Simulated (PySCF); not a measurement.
# C4H8: core binding energies at several levels of theory, part 2 of 3

PySCF 2.14.0. Atoms count from 0. The steps go on from the part before.

**7. Core holes by ΔSCF: PBE, X2C**

Job settings and geometry (Å):

```
{"job": {"kind": "xps", "xc": "PBE"}, "charge": 0, "multiplicity": 1}
C      1.356343    -0.414786     0.640039
C      0.190977    -0.058848     0.087467
C     -1.091096    -0.772671     0.397398
C      0.083766     1.076834    -0.886207
H      2.284451     0.113403     0.403509
H      1.421324    -1.247120     1.347178
H     -1.832691    -0.078405     0.828397
H     -0.941861    -1.599708     1.105335
H     -1.545166    -1.181749    -0.521754
H      1.054773     1.560463    -1.064136
H     -0.310455     0.725463    -1.855027
H     -0.622649     1.842631    -0.522755
```

Level: delta-SCF UKS PBE, pcX-2 on the ionised atom, pcseg-1 elsewhere, spin-free X2C.

The log of the run:

```text
ground state, core basis on atom 0 (C), 127 functions
  cycle   1  E = -156.96894959  |g| = 5.19e-01
  cycle   2  E = -156.87677822  |g| = 7.66e-01
  cycle   3  E = -157.04537721  |g| = 4.78e-02
  cycle   4  E = -157.04527763  |g| = 5.32e-02
  cycle   5  E = -157.04604134  |g| = 9.89e-03
  cycle   6  E = -157.04606355  |g| = 2.98e-03
  cycle   7  E = -157.04606565  |g| = 2.92e-04
  E(ground) = -157.04613219 Eh
hole in C 1s of atom 0
  cycle   1  E = -145.85669639  |g| = 1.52e+00
  cycle   2  E = -144.85771380  |g| = 2.03e+00
  cycle   3  E = -146.35679397  |g| = 3.84e-01
  cycle   4  E = -146.40356351  |g| = 2.07e-01
  cycle   5  E = -146.42520346  |g| = 5.29e-02
  cycle   6  E = -146.42659972  |g| = 1.60e-02
  cycle   7  E = -146.42671853  |g| = 5.11e-03
  cycle   8  E = -146.42673202  |g| = 9.49e-04
  cycle   9  E = -146.42673317  |g| = 3.03e-04
  E(ion) = -146.42674205 Eh   <S^2> = 0.7668   hole on atom = 1.000   binding energy = 288.968 eV
ground state, core basis on atom 1 (C), 127 functions
  cycle   1  E = -157.04720009  |g| = 7.49e-02
  cycle   2  E = -157.04642896  |g| = 5.94e-02
  cycle   3  E = -157.04614268  |g| = 6.72e-02
  cycle   4  E = -157.04733322  |g| = 8.19e-03
  cycle   5  E = -157.04735499  |g| = 2.93e-04
  cycle   6  E = -157.04735410  |g| = 7.84e-05
  E(ground) = -157.04738544 Eh
hole in C 1s of atom 1
  cycle   1  E = -145.83120994  |g| = 1.53e+00
  cycle   2  E = -144.55912225  |g| = 2.22e+00
  cycle   3  E = -146.24126347  |g| = 5.74e-01
  cycle   4  E = -146.30548874  |g| = 3.94e-01
  cycle   5  E = -146.39234282  |g| = 8.54e-02
  cycle   6  E = -146.39614438  |g| = 1.74e-02
  cycle   7  E = -146.39627502  |g| = 8.02e-03
  cycle   8  E = -146.39631688  |g| = 1.38e-03
  cycle   9  E = -146.39632267  |g| = 5.62e-04
  cycle  10  E = -146.39632373  |g| = 9.20e-05
  E(ion) = -146.39633487 Eh   <S^2> = 0.7787   hole on atom = 1.000   binding energy = 289.830 eV
ground state, core basis on atom 2 (C), 127 functions
  cycle   1  E = -157.04433182  |g| = 7.29e-02
  cycle   2  E = -157.04417184  |g| = 3.02e-02
  cycle   3  E = -157.04381317  |g| = 4.71e-02
  cycle   4  E = -157.04436581  |g| = 1.09e-02
  cycle   5  E = -157.04439830  |g| = 3.48e-04
  cycle   6  E = -157.04439782  |g| = 1.28e-04
  E(ground) = -157.04445326 Eh
hole in C 1s of atom 2
  cycle   1  E = -145.84178103  |g| = 1.52e+00
  cycle   2  E = -144.91430437  |g| = 2.00e+00
  cycle   3  E = -146.27859335  |g| = 4.73e-01
  cycle   4  E = -146.27229546  |g| = 4.59e-01
  cycle   5  E = -146.38930351  |g| = 5.91e-02
  cycle   6  E = -146.39066492  |g| = 2.57e-02
  cycle   7  E = -146.39101781  |g| = 3.25e-03
  cycle   8  E = -146.39102377  |g| = 6.95e-04
  cycle   9  E = -146.39102371  |g| = 3.63e-04
  E(ion) = -146.39111543 Eh   <S^2> = 0.7603   hole on atom = 1.000   binding energy = 289.892 eV
```

It took 15 s on 1 thread of Arm Neoverse N1, shared host; peak memory 0.49 GiB.

The holes in one table. −ε is the ground-state orbital energy:

| hole | stands for | environment | ΔSCF (eV) | −ε (eV) | ⟨S²⟩ | measured (eV) |
| --- | --- | --- | --- | --- | --- | --- |
| C1s on C0 | C0 | terminal =CH2 carbon | 288.97 | 268.6 | 0.767 | 289.83 |
| C1s on C1 | C1 | fully substituted alkene carbon | 289.83 | 269.3 | 0.779 | 290.65 |
| C1s on C2 | C2, C3 | allylic methyl carbon | 289.89 | 269.0 | 0.760 | 290.69 |

Measured: gas; Chong, Molecules 2021, 26, 1947 (electron spectra of vapor-phase indole and four azaindoles).

Each hole run stands for the others of its class of like atoms.

**8. Core holes by ΔSCF: TPSS, X2C**

The job, as its differences from that of step 7:

```diff
@@ -1,2 +1,2 @@
-{"job": {"kind": "xps", "xc": "PBE"}, "charge": 0, "multiplicity": 1}
+{"job": {"kind": "xps", "xc": "TPSS"}, "charge": 0, "multiplicity": 1}
 C      1.356343    -0.414786     0.640039
```

Level: delta-SCF UKS TPSS, pcX-2 on the ionised atom, pcseg-1 elsewhere, spin-free X2C.

The log of the run:

```text
ground state, core basis on atom 0 (C), 127 functions
  cycle   1  E = -157.23818388  |g| = 4.73e-01
  cycle   2  E = -157.18588270  |g| = 6.34e-01
  cycle   3  E = -157.30177083  |g| = 4.57e-02
  cycle   4  E = -157.30157202  |g| = 5.42e-02
  cycle   5  E = -157.30237440  |g| = 9.39e-03
  cycle   6  E = -157.30239572  |g| = 2.71e-03
  cycle   7  E = -157.30239726  |g| = 2.15e-04
  E(ground) = -157.30244093 Eh
hole in C 1s of atom 0
  cycle   1  E = -146.07916990  |g| = 1.52e+00
  cycle   2  E = -145.21795368  |g| = 1.96e+00
  cycle   3  E = -146.59213948  |g| = 3.62e-01
  cycle   4  E = -146.63418663  |g| = 1.93e-01
  cycle   5  E = -146.65294711  |g| = 4.82e-02
  cycle   6  E = -146.65411816  |g| = 1.58e-02
  cycle   7  E = -146.65424145  |g| = 4.41e-03
  cycle   8  E = -146.65425618  |g| = 1.22e-03
  cycle   9  E = -146.65425843  |g| = 4.89e-04
  E(ion) = -146.65423157 Eh   <S^2> = 0.7701   hole on atom = 1.000   binding energy = 289.753 eV
ground state, core basis on atom 1 (C), 127 functions
  cycle   1  E = -157.30353427  |g| = 4.34e-01
  cycle   2  E = -157.30294057  |g| = 5.42e-02
  cycle   3  E = -157.29910049  |g| = 1.31e-01
  cycle   4  E = -157.30367236  |g| = 6.94e-03
  cycle   5  E = -157.30368507  |g| = 2.12e-04
  E(ground) = -157.30367310 Eh
hole in C 1s of atom 1
  cycle   1  E = -146.05926120  |g| = 1.53e+00
  cycle   2  E = -144.93721274  |g| = 2.15e+00
  cycle   3  E = -146.49592292  |g| = 5.36e-01
  cycle   4  E = -146.55616885  |g| = 3.58e-01
  cycle   5  E = -146.62796228  |g| = 7.09e-02
  cycle   6  E = -146.63061063  |g| = 1.45e-02
  cycle   7  E = -146.63073661  |g| = 6.42e-03
  cycle   8  E = -146.63078307  |g| = 2.18e-03
  cycle   9  E = -146.63080173  |g| = 5.83e-04
  cycle  10  E = -146.63080268  |g| = 8.89e-05
  E(ion) = -146.63076012 Eh   <S^2> = 0.7854   hole on atom = 1.000   binding energy = 290.425 eV
ground state, core basis on atom 2 (C), 127 functions
  cycle   1  E = -157.30059726  |g| = 4.29e-01
  cycle   2  E = -157.30050671  |g| = 2.71e-02
  cycle   3  E = -157.29999935  |g| = 5.02e-02
  cycle   4  E = -157.30063819  |g| = 9.25e-03
  cycle   5  E = -157.30066165  |g| = 3.01e-04
  cycle   6  E = -157.30066141  |g| = 9.89e-05
  E(ground) = -157.30065967 Eh
hole in C 1s of atom 2
  cycle   1  E = -146.06317405  |g| = 1.52e+00
  cycle   2  E = -145.28495356  |g| = 1.92e+00
  cycle   3  E = -146.52575174  |g| = 4.29e-01
  cycle   4  E = -146.52365006  |g| = 4.08e-01
  cycle   5  E = -146.61648783  |g| = 5.21e-02
  cycle   6  E = -146.61761137  |g| = 2.09e-02
  cycle   7  E = -146.61785457  |g| = 2.85e-03
  cycle   8  E = -146.61786053  |g| = 8.43e-04
  cycle   9  E = -146.61786129  |g| = 4.29e-04
  E(ion) = -146.61786859 Eh   <S^2> = 0.7618   hole on atom = 1.000   binding energy = 290.694 eV
```

Run time: 25 s. Hardware: 1 thread of Arm Neoverse N1, shared host; peak memory 0.49 GiB.

Binding energies by hole, beside the orbital energy of the ground state; the difference holds orbital relaxation and, for a density functional, its self-interaction error:

| hole | stands for | environment | ΔSCF (eV) | −ε (eV) | ⟨S²⟩ | measured (eV) |
| --- | --- | --- | --- | --- | --- | --- |
| C1s on C0 | C0 | terminal =CH2 carbon | 289.75 | 271.4 | 0.770 | 289.83 |
| C1s on C1 | C1 | fully substituted alkene carbon | 290.42 | 272.0 | 0.785 | 290.65 |
| C1s on C2 | C2, C3 | allylic methyl carbon | 290.69 | 271.8 | 0.762 | 290.69 |

Measured: gas; Chong, Molecules 2021, 26, 1947 (electron spectra of vapor-phase indole and four azaindoles).

Each hole run stands for the others of its class of like atoms.

**9. Core-electron binding energies: HF, X2C**

The job, as its differences from that of step 8:

```diff
@@ -1,2 +1,2 @@
-{"job": {"kind": "xps", "xc": "TPSS"}, "charge": 0, "multiplicity": 1}
+{"job": {"kind": "xps", "xc": "HF"}, "charge": 0, "multiplicity": 1}
 C      1.356343    -0.414786     0.640039
```

Level: delta-SCF UKS HF, pcX-2 on the ionised atom, pcseg-1 elsewhere, spin-free X2C.

The log of the run:

```text
ground state, core basis on atom 0 (C), 127 functions
  cycle   1  E = -156.10737980  |g| = 3.41e-01
  cycle   2  E = -156.14774369  |g| = 1.16e-01
  cycle   3  E = -156.15136129  |g| = 5.84e-02
  cycle   4  E = -156.15233429  |g| = 6.27e-03
  cycle   5  E = -156.15234755  |g| = 1.65e-03
  cycle   6  E = -156.15234903  |g| = 4.90e-04
  E(ground) = -156.15234903 Eh
hole in C 1s of atom 0
  cycle   1  E = -144.93549950  |g| = 1.49e+00
  cycle   2  E = -145.26939007  |g| = 8.44e-01
  cycle   3  E = -145.50318729  |g| = 1.15e-01
  cycle   4  E = -145.50996777  |g| = 3.52e-02
  cycle   5  E = -145.51104520  |g| = 1.99e-02
  cycle   6  E = -145.51207012  |g| = 1.16e-02
  cycle   7  E = -145.51261717  |g| = 7.63e-03
  cycle   8  E = -145.51288246  |g| = 4.40e-03
  cycle   9  E = -145.51300439  |g| = 1.68e-03
  cycle  10  E = -145.51301925  |g| = 6.36e-04
  cycle  11  E = -145.51302047  |g| = 2.18e-04
  E(ion) = -145.51302047 Eh   <S^2> = 0.8455   hole on atom = 1.000   binding energy = 289.511 eV
ground state, core basis on atom 1 (C), 127 functions
  cycle   1  E = -156.15589736  |g| = 2.89e-02
  cycle   2  E = -156.15598764  |g| = 6.92e-03
  cycle   3  E = -156.15599645  |g| = 3.81e-03
  cycle   4  E = -156.15599988  |g| = 2.74e-04
  E(ground) = -156.15599988 Eh
hole in C 1s of atom 1
  cycle   1  E = -144.91316017  |g| = 1.50e+00
  cycle   2  E = -145.18424011  |g| = 9.38e-01
  cycle   3  E = -145.47567576  |g| = 1.44e-01
  cycle   4  E = -145.48597422  |g| = 4.11e-02
  cycle   5  E = -145.48753307  |g| = 2.47e-02
  cycle   6  E = -145.48931359  |g| = 2.00e-02
  cycle   7  E = -145.49135828  |g| = 1.76e-02
  cycle   8  E = -145.49372760  |g| = 1.40e-02
  cycle   9  E = -145.49579816  |g| = 4.76e-03
  cycle  10  E = -145.49572382  |g| = 3.94e-03
  cycle  11  E = -145.49581829  |g| = 1.84e-03
  cycle  12  E = -145.49582968  |g| = 2.52e-04
  E(ion) = -145.49582968 Eh   <S^2> = 1.0956   hole on atom = 1.000   binding energy = 290.078 eV
ground state, core basis on atom 2 (C), 127 functions
  cycle   1  E = -156.15050341  |g| = 2.48e-02
  cycle   2  E = -156.15056446  |g| = 5.67e-03
  cycle   3  E = -156.15057158  |g| = 2.70e-03
  cycle   4  E = -156.15057337  |g| = 3.81e-04
  E(ground) = -156.15057337 Eh
hole in C 1s of atom 2
  cycle   1  E = -144.92267749  |g| = 1.49e+00
  cycle   2  E = -145.28227301  |g| = 7.44e-01
  cycle   3  E = -145.46435354  |g| = 1.06e-01
  cycle   4  E = -145.46917054  |g| = 2.72e-02
  cycle   5  E = -145.46973214  |g| = 1.57e-02
  cycle   6  E = -145.47018511  |g| = 8.73e-03
  cycle   7  E = -145.47037639  |g| = 3.49e-03
  cycle   8  E = -145.47040778  |g| = 2.05e-03
  cycle   9  E = -145.47042387  |g| = 1.85e-03
  cycle  10  E = -145.47044028  |g| = 1.81e-03
  cycle  11  E = -145.47046724  |g| = 1.78e-03
  cycle  12  E = -145.47061404  |g| = 1.53e-03
  cycle  13  E = -145.47076384  |g| = 1.36e-03
  cycle  14  E = -145.47069539  |g| = 1.31e-03
  cycle  15  E = -145.47076482  |g| = 3.70e-04
  cycle  16  E = -145.47076524  |g| = 2.13e-04
  E(ion) = -145.47076524 Eh   <S^2> = 0.8431   hole on atom = 1.000   binding energy = 290.612 eV
```

Run time: 11 s. Hardware: 1 thread of Arm Neoverse N1, shared host; peak memory 0.49 GiB.

Binding energies by hole, beside the orbital energy of the ground state; the difference holds orbital relaxation and, for a density functional, its self-interaction error:

| hole | stands for | environment | ΔSCF (eV) | −ε (eV) | ⟨S²⟩ | measured (eV) |
| --- | --- | --- | --- | --- | --- | --- |
| C1s on C0 | C0 | terminal =CH2 carbon | 289.51 | 305.2 | 0.845 | 289.83 |
| C1s on C1 | C1 | fully substituted alkene carbon | 290.08 (doubtful) | 305.9 | 1.096 | 290.65 |
| C1s on C2 | C2, C3 | allylic methyl carbon | 290.61 | 305.5 | 0.843 | 290.69 |

Measured: gas; Chong, Molecules 2021, 26, 1947 (electron spectra of vapor-phase indole and four azaindoles).

Each hole run stands for the others of its class of like atoms.

Doubtful: the ion did not converge, its hole moved, or its ⟨S²⟩ is well above 0.75.

**10. Core holes by ΔSCF: CAM-B3LYP, X2C**

The job, as its differences from that of step 9:

```diff
@@ -1,2 +1,2 @@
-{"job": {"kind": "xps", "xc": "HF"}, "charge": 0, "multiplicity": 1}
+{"job": {"kind": "xps", "xc": "CAM-B3LYP"}, "charge": 0, "multiplicity": 1}
 C      1.356343    -0.414786     0.640039
```

Method: delta-SCF UKS CAM-B3LYP, pcX-2 on the ionised atom, pcseg-1 elsewhere, spin-free X2C.

The log of the run:

```text
ground state, core basis on atom 0 (C), 127 functions
  cycle   1  E = -157.15313427  |g| = 2.79e-01
  cycle   2  E = -157.16272752  |g| = 2.26e-01
  cycle   3  E = -157.17522400  |g| = 2.88e-02
  cycle   4  E = -157.17532434  |g| = 2.27e-02
  cycle   5  E = -157.17545298  |g| = 1.44e-03
  cycle   6  E = -157.17545291  |g| = 5.85e-04
  cycle   7  E = -157.17545319  |g| = 1.85e-04
  E(ground) = -157.17548298 Eh
hole in C 1s of atom 0
  cycle   1  E = -145.95493035  |g| = 1.51e+00
  cycle   2  E = -145.77712479  |g| = 1.47e+00
  cycle   3  E = -146.50288991  |g| = 2.26e-01
  cycle   4  E = -146.52187239  |g| = 7.87e-02
  cycle   5  E = -146.52477389  |g| = 1.30e-02
  cycle   6  E = -146.52491769  |g| = 4.98e-03
  cycle   7  E = -146.52495792  |g| = 2.89e-03
  cycle   8  E = -146.52497634  |g| = 1.25e-03
  cycle   9  E = -146.52498287  |g| = 4.79e-04
  E(ion) = -146.52498783 Eh   <S^2> = 0.7680   hole on atom = 1.000   binding energy = 289.815 eV
ground state, core basis on atom 1 (C), 127 functions
  cycle   1  E = -157.17628461  |g| = 4.56e-02
  cycle   2  E = -157.17627869  |g| = 1.65e-02
  cycle   3  E = -157.17629567  |g| = 1.42e-02
  cycle   4  E = -157.17634264  |g| = 1.18e-03
  cycle   5  E = -157.17634328  |g| = 9.61e-05
  E(ground) = -157.17635987 Eh
hole in C 1s of atom 1
  cycle   1  E = -145.92925796  |g| = 1.52e+00
  cycle   2  E = -145.59645519  |g| = 1.62e+00
  cycle   3  E = -146.45581612  |g| = 3.03e-01
  cycle   4  E = -146.48954927  |g| = 1.12e-01
  cycle   5  E = -146.49540701  |g| = 1.91e-02
  cycle   6  E = -146.49567971  |g| = 7.49e-03
  cycle   7  E = -146.49579199  |g| = 4.84e-03
  cycle   8  E = -146.49591543  |g| = 2.82e-03
  cycle   9  E = -146.49597224  |g| = 1.27e-03
  cycle  10  E = -146.49597590  |g| = 1.58e-04
  E(ion) = -146.49598699 Eh   <S^2> = 0.7895   hole on atom = 1.000   binding energy = 290.628 eV
ground state, core basis on atom 2 (C), 127 functions
  cycle   1  E = -157.17347802  |g| = 4.51e-02
  cycle   2  E = -157.17349001  |g| = 1.14e-02
  cycle   3  E = -157.17350129  |g| = 9.05e-03
  cycle   4  E = -157.17351882  |g| = 1.17e-03
  cycle   5  E = -157.17351929  |g| = 1.07e-04
  E(ground) = -157.17352167 Eh
hole in C 1s of atom 2
  cycle   1  E = -145.94085744  |g| = 1.51e+00
  cycle   2  E = -145.85134355  |g| = 1.37e+00
  cycle   3  E = -146.47050341  |g| = 2.09e-01
  cycle   4  E = -146.48564658  |g| = 7.88e-02
  cycle   5  E = -146.48859622  |g| = 1.44e-02
  cycle   6  E = -146.48870339  |g| = 4.85e-03
  cycle   7  E = -146.48872198  |g| = 1.89e-03
  cycle   8  E = -146.48872871  |g| = 5.11e-04
  cycle   9  E = -146.48872910  |g| = 2.03e-04
  E(ion) = -146.48875407 Eh   <S^2> = 0.7603   hole on atom = 1.000   binding energy = 290.747 eV
```

Run time: 30 s. Hardware: 1 thread of Arm Neoverse N1, shared host; peak memory 0.6 GiB.

The holes in one table. −ε is the ground-state orbital energy:

| hole | stands for | environment | ΔSCF (eV) | −ε (eV) | ⟨S²⟩ | measured (eV) |
| --- | --- | --- | --- | --- | --- | --- |
| C1s on C0 | C0 | terminal =CH2 carbon | 289.81 | 278.5 | 0.768 | 289.83 |
| C1s on C1 | C1 | fully substituted alkene carbon | 290.63 | 279.2 | 0.789 | 290.65 |
| C1s on C2 | C2, C3 | allylic methyl carbon | 290.75 | 278.8 | 0.760 | 290.69 |

Measured: gas; Chong, Molecules 2021, 26, 1947 (electron spectra of vapor-phase indole and four azaindoles).

Each hole run stands for the others of its class of like atoms.

**11. Core-electron binding energies: SCAN, X2C**

The job, as its differences from that of step 10:

```diff
@@ -1,2 +1,2 @@
-{"job": {"kind": "xps", "xc": "CAM-B3LYP"}, "charge": 0, "multiplicity": 1}
+{"job": {"kind": "xps", "basis": "pcX-1"}, "charge": 0, "multiplicity": 1}
 C      1.356343    -0.414786     0.640039
```

Level: delta-SCF UKS SCAN, pcX-1 on the ionised atom, pcseg-1 elsewhere, spin-free X2C.

The log of the run:

```text
ground state, core basis on atom 0 (C), 106 functions
  cycle   1  E = -157.09708145  |g| = 4.75e-01
  cycle   2  E = -157.06576435  |g| = 5.75e-01
  cycle   3  E = -157.16062342  |g| = 2.67e-02
  cycle   4  E = -157.16073154  |g| = 1.74e-02
  cycle   5  E = -157.16080786  |g| = 3.68e-03
  cycle   6  E = -157.16081176  |g| = 5.21e-04
  cycle   7  E = -157.16081208  |g| = 5.61e-04
  cycle   8  E = -157.16081155  |g| = 5.46e-05
  E(ground) = -157.16826850 Eh
hole in C 1s of atom 0
  cycle   1  E = -145.93918392  |g| = 1.50e+00
  cycle   2  E = -145.27926105  |g| = 1.78e+00
  cycle   3  E = -146.44425807  |g| = 3.85e-01
  cycle   4  E = -146.49651026  |g| = 1.75e-01
  cycle   5  E = -146.51181361  |g| = 5.06e-02
  cycle   6  E = -146.51312881  |g| = 1.59e-02
  cycle   7  E = -146.51326322  |g| = 4.71e-03
  cycle   8  E = -146.51328641  |g| = 1.85e-03
  cycle   9  E = -146.51329185  |g| = 7.94e-04
  cycle  10  E = -146.51329270  |g| = 2.05e-04
  E(ion) = -146.51998310 Eh   <S^2> = 0.7786   hole on atom = 1.000   binding energy = 289.755 eV
ground state, core basis on atom 1 (C), 106 functions
  cycle   1  E = -157.16083830  |g| = 5.98e-02
  cycle   2  E = -157.15745186  |g| = 1.26e-01
  cycle   3  E = -157.16169549  |g| = 8.09e-03
  cycle   4  E = -157.16170976  |g| = 3.85e-03
  cycle   5  E = -157.16171382  |g| = 3.59e-04
  E(ground) = -157.16907131 Eh
hole in C 1s of atom 1
  cycle   1  E = -145.91099882  |g| = 1.51e+00
  cycle   2  E = -145.01591315  |g| = 1.96e+00
  cycle   3  E = -146.34444600  |g| = 5.43e-01
  cycle   4  E = -146.42795612  |g| = 3.08e-01
  cycle   5  E = -146.48128677  |g| = 6.62e-02
  cycle   6  E = -146.48375676  |g| = 1.52e-02
  cycle   7  E = -146.48400359  |g| = 8.80e-03
  cycle   8  E = -146.48419499  |g| = 6.18e-03
  cycle   9  E = -146.48435489  |g| = 5.08e-03
  cycle  10  E = -146.48446730  |g| = 1.92e-03
  cycle  11  E = -146.48447798  |g| = 7.48e-04
  cycle  12  E = -146.48448009  |g| = 5.22e-04
  cycle  13  E = -146.48447980  |g| = 1.09e-04
  E(ion) = -146.49092527 Eh   <S^2> = 0.8554   hole on atom = 1.000   binding energy = 290.567 eV
ground state, core basis on atom 2 (C), 106 functions
  cycle   1  E = -157.16012681  |g| = 4.33e-02
  cycle   2  E = -157.15937760  |g| = 6.75e-02
  cycle   3  E = -157.16050196  |g| = 1.37e-02
  cycle   4  E = -157.16054850  |g| = 4.81e-03
  cycle   5  E = -157.16055440  |g| = 4.19e-04
  E(ground) = -157.16773490 Eh
hole in C 1s of atom 2
  cycle   1  E = -145.92471989  |g| = 1.50e+00
  cycle   2  E = -145.34743296  |g| = 1.73e+00
  cycle   3  E = -146.39485335  |g| = 4.15e-01
  cycle   4  E = -146.41352699  |g| = 3.34e-01
  cycle   5  E = -146.47611195  |g| = 4.88e-02
  cycle   6  E = -146.47713035  |g| = 1.94e-02
  cycle   7  E = -146.47734761  |g| = 3.62e-03
  cycle   8  E = -146.47736497  |g| = 1.70e-03
  cycle   9  E = -146.47737322  |g| = 1.39e-03
  cycle  10  E = -146.47738251  |g| = 1.26e-03
  cycle  11  E = -146.47739425  |g| = 1.15e-03
  cycle  12  E = -146.47741926  |g| = 8.69e-04
  cycle  13  E = -146.47742516  |g| = 7.39e-04
  cycle  14  E = -146.47742313  |g| = 4.49e-04
  E(ion) = -146.48378115 Eh   <S^2> = 0.7727   hole on atom = 1.000   binding energy = 290.725 eV
```

Run time: 21 s. Hardware: 1 thread of Arm Neoverse N1, shared host; peak memory 0.41 GiB.

Binding energies by hole, beside the orbital energy of the ground state; the difference holds orbital relaxation and, for a density functional, its self-interaction error:

| hole | stands for | environment | ΔSCF (eV) | −ε (eV) | ⟨S²⟩ | measured (eV) |
| --- | --- | --- | --- | --- | --- | --- |
| C1s on C0 | C0 | terminal =CH2 carbon | 289.75 | 273.0 | 0.779 | 289.83 |
| C1s on C1 | C1 | fully substituted alkene carbon | 290.57 (doubtful) | 273.8 | 0.855 | 290.65 |
| C1s on C2 | C2, C3 | allylic methyl carbon | 290.73 | 273.4 | 0.773 | 290.69 |

Measured: gas; Chong, Molecules 2021, 26, 1947 (electron spectra of vapor-phase indole and four azaindoles).

Each hole run stands for the others of its class of like atoms.

Doubtful: the ion did not converge, its hole moved, or its ⟨S²⟩ is well above 0.75.

(Continued in part 3 of 3.)
